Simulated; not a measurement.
CaB6 in space group Pm-3m (No. 221; Ca on 1b, B on 6e) is relaxed with the unnamed program at the HSE06 level (PAW). What lattice parameters of the conventional cell result?

a = 4.135 Å.

Give the free coordinates with the occupied sites.

In one choice of origin and axes:

| atom | site | symmetry | x | y | z |
|---|---|---|---|---|---|
| Ca | 1b | m-3m | 0.5000 | 0.5000 | 0.5000 |
| B | 6e | 4m.m | 0.0000 | 0.0000 | 0.2974 |

Is it a metal or does it have a gap at this level?

A gap of 0.42 eV, direct.

Measured, for comparison: gap (eV) 1.00 [temperature not stated; as given in Zhigang Wu, D. J. Singh, R. E. Cohen, Physical Review B (2004), arXiv:cond-mat/0401246] against 0.42; a (Å) 4.151 [temperature not stated; as given in David J. Singh, Physical Review B (2010), arXiv:1009.1807] against 4.135. The calculation is for a static lattice.

The HSE06 relaxation kept the symmetry of its start. The hybrid was solved on a coarse mesh, the path and, where they were found, the r²SCAN edge points; its band edges are the extreme levels among these.

Potentials: the later of the program's two PAW sets.
